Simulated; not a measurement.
Chalcopyrite CdSnP2, treated with PBEsol+SOC (plane waves, PAW).

Run with plane-wave cutoff 520 eV, 8×8×8 k mesh, Fermi–Dirac smearing 0.01 eV, PAW data made under PBE.

Shape and atoms are relaxed at each volume.

The direct gap at Γ against volume; x = 100 ln(V/25.028 Å³). One gap is withheld.

| V (Å³/atom) | x | gap (eV) |
|---|---|---|
| 24.027 | -4.08 | ? |
| 24.527 | -2.02 | 0.444 |
| 25.028 | 0.00 | 0.354 |
| 25.528 | 1.98 | 0.266 |
| 26.029 | 3.92 | 0.181 |

Task: Fit a straight line to the rows shown, give the volume deformation potential and predict the withheld gap.

Result: Means of the 4 rows: x̄ = 0.970, ȳ = 0.3113 eV. Σ(x − x̄)(y − ȳ) = -0.8683 and Σ(x − x̄)² = 19.604, so the slope is -0.0443 eV per unit of x, and dE_g/d ln V = -4.4 eV. At x = -4.08: 0.3113 + (-0.0443) × (-4.08 − (0.970)) = 0.535 eV. The run gives 0.536 eV, 0.001 eV above the line.

Measured, for comparison: band gap 1.17 eV (temperature not stated, not corrected to a static lattice, direct or pseudo-direct at Γ; as tabulated in Ghosh et al. (2024), arXiv:2401.16805). Computed (rounded) less measured: band gap -0.82 eV.

Note: the relaxation could not lower the start's symmetry, so the cell can be a saddle point above a distorted one; the bulk modulus comes from volumes at which shape and atoms were relaxed.
